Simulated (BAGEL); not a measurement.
# C2H4O (SMILES C1CO1), step by step

Aim: the energy (HF/6-31G), then a single-point energy (MRCI(2,2)/6-31G) of C2H4O. 

Program for the calculation: BAGEL 1.2.2.

5 further runs of the same task are left out: 2 that didn't finish, 3 set aside as unsound or not needed.

**Experimental background.**

NIST CCCBDB quotes, for the gas: dipole moment 1.89 D.

The runs below are set against these values where they give the same quantity.

## (1) The molecule

C2H4O has 7 atoms, charge 0, and is taken as a singlet. SMILES: `C1CO1`. The coordinates come from a PBE0-D4/def2-TZVP relaxation.

Bond lengths: C1–C2 1.458 Å, C1–O3 1.416 Å, C2–O3 1.416 Å, C1–H4 1.087 Å, C1–H5 1.087 Å, C2–H6 1.087 Å, C2–H7 1.087 Å. Some angles: C1–C2–O3 59.0°, C2–C1–O3 59.0°, C1–O3–C2 62.0°, C1–C2–H6 119.5°, C1–C2–H7 119.5°, O3–C2–H6 115.3°, O3–C2–H7 115.3°, C2–C1–H4 119.5°, C2–C1–H5 119.5°, O3–C1–H4 115.3°.

## (2) The energy at HF/6-31G (density fitting with svp-jkfit) (run 1)

Input file input.json:

```json
{ "bagel" : [

{
  "title" : "molecule",
  "basis" : "6-31g",
  "df_basis" : "svp-jkfit",
  "angstrom" : true,
  "geometry" : [
    { "atom" : "C", "xyz" : [      -0.604500,      -0.272900,      -0.303700 ] },
    { "atom" : "C", "xyz" : [       0.650000,       0.164200,       0.297000 ] },
    { "atom" : "O", "xyz" : [      -0.339900,       1.100600,      -0.086300 ] },
    { "atom" : "H", "xyz" : [      -0.619200,      -0.584700,      -1.344900 ] },
    { "atom" : "H", "xyz" : [      -1.378400,      -0.703100,       0.326900 ] },
    { "atom" : "H", "xyz" : [       0.797000,       0.054800,       1.368500 ] },
    { "atom" : "H", "xyz" : [       1.556200,       0.173200,      -0.303300 ] }
  ]
},

{
  "title" : "hf"
},

{
  "title" : "print",
  "file" : "orbitals.molden",
  "orbitals" : true
}

]}
```

The run is started by

```bash
$ BAGEL_NUM_THREADS=1 BAGEL input.json > input.out
```

Standard output:

```text
* using 1 threads per process

  ===============================================================
  ===============================================================

  *** Geometry ***

  { "atom" : "C", "xyz" : [     -1.142339,     -0.515706,     -0.573910 ] },
  { "atom" : "C", "xyz" : [      1.228322,      0.310293,      0.561249 ] },
  { "atom" : "O", "xyz" : [     -0.642318,      2.079833,     -0.163083 ] },
  { "atom" : "H", "xyz" : [     -1.170118,     -1.104923,     -2.541493 ] },
  { "atom" : "H", "xyz" : [     -2.604798,     -1.328666,      0.617751 ] },
  { "atom" : "H", "xyz" : [      1.506112,      0.103557,      2.586090 ] },
  { "atom" : "H", "xyz" : [      2.940792,      0.327301,     -0.573154 ] },

  Number of auxiliary basis functions:      299

  Since a DF basis is specified, we compute 2- and 3-index integrals:
    o Being stored without compression. Storage requirement is 0.003 GB

  Number of basis functions:       35
  Number of electrons      :       24

    * METHOD: MOLECULE                             0.06

  *** RHF ***

  === Nuclear Repulsion ===
    75.7073980979

      * DIIS with orbital gradients will be used.

  === RHF iteration (6-31g) ===
      0       -152.67088482          0.03040294           0.01
      1       -152.73841562          0.02093501           0.01
      2       -152.78088796          0.00237944           0.01
      3       -152.78178861          0.00047799           0.01
      4       -152.78182602          0.00013340           0.01
      5       -152.78183157          0.00002383           0.01
      6       -152.78183178          0.00000591           0.01
      7       -152.78183179          0.00000112           0.01
      8       -152.78183179          0.00000039           0.01
      9       -152.78183179          0.00000018           0.01
     10       -152.78183179          0.00000003           0.01
     11       -152.78183179          0.00000001           0.01
     12       -152.78183179          0.00000000           0.01
    * SCF iteration converged.

    * Permanent dipole moment:
           (   -0.330135,     1.051393,    -0.075500) a.u.

    * METHOD: HF                                   0.12

    * METHOD: PRINT                                0.00

  ===============================================================
```

Wall time 0.34 s (1 thread of Arm Neoverse V2, shared host).

## (3) A single-point energy at MRCI(2,2)/6-31G (density fitting with svp-jkfit) (run 2)

Input file calc.json:

```json
{ "bagel" : [

{
  "title" : "molecule",
  "basis" : "6-31g",
  "df_basis" : "svp-jkfit",
  "angstrom" : "true",
  "geometry" : [
    { "atom" : "C", "xyz" : [   -0.604500,   -0.272900,   -0.303700 ] },
    { "atom" : "C", "xyz" : [    0.650000,    0.164200,    0.297000 ] },
    { "atom" : "O", "xyz" : [   -0.339900,    1.100600,   -0.086300 ] },
    { "atom" : "H", "xyz" : [   -0.619200,   -0.584700,   -1.344900 ] },
    { "atom" : "H", "xyz" : [   -1.378400,   -0.703100,    0.326900 ] },
    { "atom" : "H", "xyz" : [    0.797000,    0.054800,    1.368500 ] },
    { "atom" : "H", "xyz" : [    1.556200,    0.173200,   -0.303300 ] }
  ]
},
{ "title" : "hf" },
{ "title" : "casscf", "nstate" : 1, "nact" : 2, "nclosed" : 11, "active" : [7, 13], "maxiter" : 200, "natocc" : "true" },
{ "title" : "print", "file" : "orbitals.molden", "orbitals" : "true" },
{ "title" : "smith", "method" : "mrci", "ncore" : 3 }

]}
```

The run is started by

```bash
$ BAGEL_NUM_THREADS=1 BAGEL calc.json > calc.out
```

Standard output:

```text
* using 1 threads per process

  ===============================================================
  ===============================================================

  *** Geometry ***

  { "atom" : "C", "xyz" : [     -1.142339,     -0.515706,     -0.573910 ] },
  { "atom" : "C", "xyz" : [      1.228322,      0.310293,      0.561249 ] },
  { "atom" : "O", "xyz" : [     -0.642318,      2.079833,     -0.163083 ] },
  { "atom" : "H", "xyz" : [     -1.170118,     -1.104923,     -2.541493 ] },
  { "atom" : "H", "xyz" : [     -2.604798,     -1.328666,      0.617751 ] },
  { "atom" : "H", "xyz" : [      1.506112,      0.103557,      2.586090 ] },
  { "atom" : "H", "xyz" : [      2.940792,      0.327301,     -0.573154 ] },

  Number of auxiliary basis functions:      299

[... 21 lines left out ...]
    * SCF iteration converged.
[... 1 line left out ...]
    * Permanent dipole moment:
[... 27 lines left out ...]
    * Second-order optimization converged. *
[... 9 lines left out ...]
     * ci vector, state   0, <S^2> = 0.0000
       2.     0.9997159010

    * METHOD: CASSCF                               0.29

    * METHOD: PRINT                                0.00

  === SMITH program ===

    * freezing 3 orbitals
    * XMS rotation is only appropriate for CASPT2, and will not be used with mrci

    * Approximate memory requirement for SMITH calulation per MPI process:
      o Storage requirement for T-amplitude, lambda, and residual is 0.00 GB
      o Storage requirement for MO integrals is 0.00 GB
    * Calculating and saving rdm4

    * Zeroth order energy : state  0       -1.2259986522

      ---- iteration ----

        0   0  -153.06663797     0.02863471      0.06
        1   0  -153.07602118     0.00830736      0.06
        2   0  -153.07684264     0.00227367      0.06
[... 5 lines of this table left out ...]
        8   0  -153.07692296     0.00000097      0.06

      -------------------

        0   0  -153.10895405     0.00000000      0.00

    * METHOD: SMITH                                0.62

  ===============================================================
```

It took 1.3 s on 1 thread of Arm Neoverse V2, shared host; peak memory 0.14 GiB.

## (4) Results

```
                            quantity          value
       run 1, HF/6-31G: total energy  -152.78183 Eh
      run 1, HF/6-31G: dipole moment         2.81 D
        run 1, HF/6-31G: HOMO energy      -12.26 eV
        run 1, HF/6-31G: LUMO energy        6.58 eV
      run 1, HF/6-31G: HOMO–LUMO gap       18.84 eV
run 2, MRCI(2,2)/6-31G: total energy  -153.07692 Eh
```

What this shows: At HF/6-31G: The measured dipole moment is 1.89 D (NIST CCCBDB); the computed value is 0.92 D (49 %) too high. With the Davidson correction the energy (run 2, MRCI(2,2)/6-31G) is -153.10895 Eh.
